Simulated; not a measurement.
# Computed properties of Rh

Rh:
```
Rh
1.0
    0.00000     1.87707     1.87707
    1.87707     0.00000     1.87707
    1.87707     1.87707     0.00000
Rh
1
Direct
  0.00000   0.00000   0.00000
```

Space group Fm-3m (No. 225), fcc (Cu type); conventional cell a = 3.754 Å, b = 3.754 Å, c = 3.754 Å, α = 90.00°, β = 90.00°, γ = 90.00°.

Method: LDA in a plane-wave PAW code. Structure relaxed to zero pressure with the same functional. Other levels are named where they apply.

Cell and energy:

Volume per atom: 13.23 Å³
Density: 12.92 g/cm³

Electronic structure:

Electronic character: metallic (no gap)
Density of states at the Fermi level: 1.2 states/eV per atom (mean over ±0.08 eV)

Mechanics:

* **Bulk modulus (Birch–Murnaghan fit)**: 317 GPa
* **Pressure derivative B′**: 5.1
* **Elastic constants (relaxed ions, GPa)**: C11 = 499, C12 = 226, C44 = 221
* **Mechanical stability**: stable (all eigenvalues of C positive)
* **Hill bulk and shear moduli**: 317 and 182 GPa
* **Young's modulus**: 459 GPa
* **Poisson's ratio**: 0.26
* **Debye temperature from the elastic constants**: 525 K

Measured values beside these (the calculation is for a static lattice, so differences also hold thermal and zero-point effects unless the basis says static lattice):

```tsv
quantity	measured	LDA	basis and source
a (Å)	3.794	3.754	static lattice; 0 K; static lattice: zero-point anharmonic expansion removed; as given in Daniel Mejia-Rodriguez, S. B. Trickey, Physical review. B. (2018), arXiv:1807.09216
B₀ (GPa)	271	317	static lattice; 0 K; corrected for temperature and zero-point phonon effects; as given in H. Levämäki, M. P. J. Punkkinen, K. Kokko et al., Physical Review B (2014), arXiv:1402.3671
C11 (GPa)	413	499	temperature not stated; as given in Michael J. Mehl, Dimitrios A. Papaconstantopoulos, Physical review. B, Condensed matter (1996), arXiv:mtrl-th/9602003
C12 (GPa)	194	226	temperature not stated; as given in Michael J. Mehl, Dimitrios A. Papaconstantopoulos, Physical review. B, Condensed matter (1996), arXiv:mtrl-th/9602003
C44 (GPa)	184	221	temperature not stated; as given in Michael J. Mehl, Dimitrios A. Papaconstantopoulos, Physical review. B, Condensed matter (1996), arXiv:mtrl-th/9602003
```

The LDA relaxation kept the symmetry of its start. No spin polarisation was allowed. As this level gives no gap, shear constants depend on the k-mesh and smearing (Fermi–Dirac, 0.1 eV here). On the denser mesh and wider smearing of the elastic run this cell carries a stress of 0.4 GPa. Scalar-relativistic: spin–orbit coupling is off unless named, which matters more the heavier the elements.

Potentials: the earlier of the program's two PAW sets. The files were generated under PBE; for other functionals the program regenerates the frozen cores, and for LDA and PBEsol the local potential too.
